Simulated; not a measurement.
Work function of the (100) face of fcc Pt: levels of theory against measurement

Reference value: 5.75 ± 0.1 eV (measured, temperature not stated, our sources range from 5.70 to 5.90; as tabulated in Patra et al. (2017), arXiv:1702.08515).

What do LDA, PBE, PBEsol, r²SCAN, HSE06 give, and how far is each from the reference?


```json
[
 {"level (code)": "LDA", "value (eV)": "6.03", "difference (eV)": "+0.28"},
 {"level (code)": "PBE", "value (eV)": "5.66", "difference (eV)": "-0.090"},
 {"level (code)": "PBEsol", "value (eV)": "5.78", "difference (eV)": "+0.030"},
 {"level (code)": "r²SCAN", "value (eV)": "5.73", "difference (eV)": "-0.020"},
 {"level (code)": "HSE06", "value (eV)": "5.79", "difference (eV)": "+0.040"}
]
```

Any of these levels can be the nearest once the reference is moved by up to 0.15 eV (a margin picked here for doubts on the reference and the settings, and for temperature and zero-point motion) and distances from it that differ by less than 0.033 eV count as equal (LDA only by such a tie).

Density-functional levels without +SOC have no spin–orbit coupling. Computed faces are unreconstructed, while the clean (100) face of real Pt reconstructs to a quasi-hexagonal top layer. HSE06: exact exchange on metals is sensitive to the k mesh and can open a false gap. Values are at the level's own equilibrium cell; HSE06 at the r²SCAN cell, on a slab of 6 layers where the others have 8. The program's density-functional and Hartree–Fock values are scalar-relativistic unless marked +SOC, with PAW data made under PBE.

Differences are worked out from the printed values.

The program is a first-principles code.
